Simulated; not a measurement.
Input:

CdO:
```cif
data_CdO
_chemical_formula_sum 'O1 Cd1'
_space_group_name_H-M_alt 'P 1'
_space_group_IT_number 1
_cell_length_a 3.27679
_cell_length_b 3.27679
_cell_length_c 3.27679
_cell_angle_alpha 60.000
_cell_angle_beta 60.000
_cell_angle_gamma 60.000
loop_
_space_group_symop_operation_xyz
  'x, y, z'
loop_
_atom_site_label
_atom_site_type_symbol
_atom_site_fract_x
_atom_site_fract_y
_atom_site_fract_z
_atom_site_occupancy
O1 O 0.00000 0.00000 0.00000 1
Cd1 Cd 0.50000 0.50000 0.50000 1
```

This is the LDA-relaxed structure.

All from LDA in a plane-wave PAW code, unless another level is named. Give the electronic character.

metallic (no gap).

Predict the formation energy from the elements (no fitted shifts).

-1.10 eV/atom.

Give the density of states at the Fermi level.

0.05 states/eV per atom (mean over ±0.08 eV).

Space group Fm-3m (rock salt). The cell was relaxed with LDA under the symmetry of its start; of distortions, only those at the zone centre were tested. The volume moved by 15 % from the start of the relaxation. The measured gap is 0.84 eV (lower of two indirect gaps; 0 K or low temperature; 100 K; as given in E. Menéndez-Proupin, G. Gutiérrez, E. Palmero et al., Physical Review B (2004), arXiv:cond-mat/0405700), which this level misses. The references are the lowest solids computed at this level, not always the standard phases (solids in place of the gases). Scalar-relativistic: spin–orbit coupling is off unless named, which matters more the heavier the elements.

Potentials: the later of the program's two PAW sets.
